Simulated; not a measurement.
With DFT-HSE06 with PAW potentials, BaS in the rock salt structure (Fm-3m) relaxes to a = 6.408 Å. Ba has 6 nearest neighbours from 3.20 Å (octahedral); S has 6 nearest neighbours from 3.20 Å (octahedral).

It is gapped at this level: 3.13 eV (indirect). The valence maximum lies at Γ and the conduction minimum at X (3 equivalent valleys).

The bulk modulus is 441 kbar. Bader charges are Ba +1.47, S -1.47 e.

Measured, for comparison: gap (eV) 3.88 [optical gap; below room temperature; 113 K; as given in M J Lucero, T M Henderson, G E Scuseria, Journal of Physics Condensed Matter (2012), arXiv:1111.4515] against 3.13 (no spin–orbit coupling); a (Å) 6.389 [room temperature; as given in M J Lucero, T M Henderson, G E Scuseria, Journal of Physics Condensed Matter (2012), arXiv:1111.4515] against 6.408. The calculation is for a static lattice.

Symmetry was held in the HSE06 relaxation. The hybrid was solved on a coarse mesh, the path and, where they were found, the r²SCAN edge points; its band edges are the extreme levels among these. Spin–orbit coupling is left out wherever it is not named.

Potentials: the later of the program's two PAW sets.
